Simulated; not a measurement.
SnTe:
```xyz
2
Lattice="0.0000 3.1179 3.1179 3.1179 0.0000 3.1179 3.1179 3.1179 0.0000" Properties=species:S:1:pos:R:3 pbc="T T T"
Te     0.0000     0.0000     0.0000
Sn     3.1179     3.1179     3.1179
```

Relaxed with LDA.

Question: Which orbitals make up the states near the Fermi level in plane-wave PAW LDA?

Answer: Within 0.5 eV of the Fermi level: Sn 5p 60 %, Te 5p 20 %, Te 5s 9 %, Sn 5s 8 %. Projections are on Löwdin-orthogonalised atomic valence shells; empty p or d shells of many metals are not among them.

Question: Tabulate the density of states.

Answer: States/eV per cell of 2 atoms, in 0.25 eV bins, energy from the Fermi level.

```tsv
E (eV)	total	Te 5p	Sn 5p	Sn 5s
-7.85	1.67	0.47	0.03	1.11
-7.60	1.46	0.36	0.03	0.98
-7.35	1.03	0.24	0.02	0.67
-7.10	0.82	0.18	0.02	0.52
-6.85	0.61	0.12	0.01	0.38
-6.60	0.29	0.07	0.00	0.17
-6.35	0.20	0.04	0.00	0.11
-6.10	0.14	0.03	0.00	0.08
-5.85	0.11	0.02	0.00	0.06
-5.60	0.27	0.11	0.09	0.05
-5.35	0.45	0.21	0.17	0.04
-5.10	0.59	0.30	0.24	0.04
-4.85	0.71	0.38	0.29	0.03
-4.60	0.83	0.46	0.33	0.03
-4.35	0.98	0.56	0.38	0.03
-4.10	1.16	0.67	0.43	0.04
-3.85	1.54	0.92	0.55	0.04
-3.60	1.60	0.98	0.54	0.05
-3.35	1.58	0.98	0.51	0.05
-3.10	1.57	1.00	0.48	0.06
-2.85	1.57	1.02	0.44	0.07
-2.60	1.59	1.06	0.41	0.08
-2.35	1.59	1.09	0.37	0.08
-2.10	1.62	1.16	0.32	0.09
-1.85	1.34	0.97	0.23	0.11
-1.60	0.77	0.42	0.19	0.13
-1.35	0.91	0.50	0.21	0.16
-1.10	1.46	0.88	0.26	0.28
-0.85	1.18	0.70	0.20	0.24
-0.60	0.68	0.35	0.14	0.15
-0.35	0.18	0.09	0.04	0.04
-0.10	0.00	0.00	0.00	0.00
0.15	0.10	0.01	0.06	0.00
0.40	0.59	0.04	0.46	0.01
0.65	1.60	0.12	1.28	0.02
0.90	1.67	0.18	1.28	0.02
1.15	1.31	0.22	0.94	0.03
1.40	1.16	0.24	0.78	0.03
1.65	1.11	0.26	0.71	0.03
1.90	1.09	0.28	0.68	0.04
2.15	1.15	0.30	0.66	0.04
2.40	1.34	0.32	0.65	0.03
2.65	1.66	0.37	0.70	0.03
2.90	1.45	0.38	0.69	0.03
3.15	1.57	0.40	0.74	0.03
3.40	2.03	0.50	0.88	0.02
3.65	1.35	0.37	0.59	0.02
3.90	1.38	0.36	0.58	0.02
4.15	1.49	0.35	0.57	0.01
4.40	1.64	0.37	0.59	0.01
4.65	1.67	0.35	0.56	0.01
```

Space group Fm-3m (rock salt). The cell was relaxed with LDA under the symmetry of its start; of distortions, only those at the zone centre were tested. The measured gap is 0.30 eV (bulk gap, ARPES or transport; rounded; 0 K or low temperature; 4 K; as given in Yoichi Ando, Journal of the Physical Society of Japan (2013), arXiv:1304.5693), which this level misses. Scalar-relativistic: spin–orbit coupling is off unless named, which matters more the heavier the elements.

Potentials: the later of the program's two PAW sets.
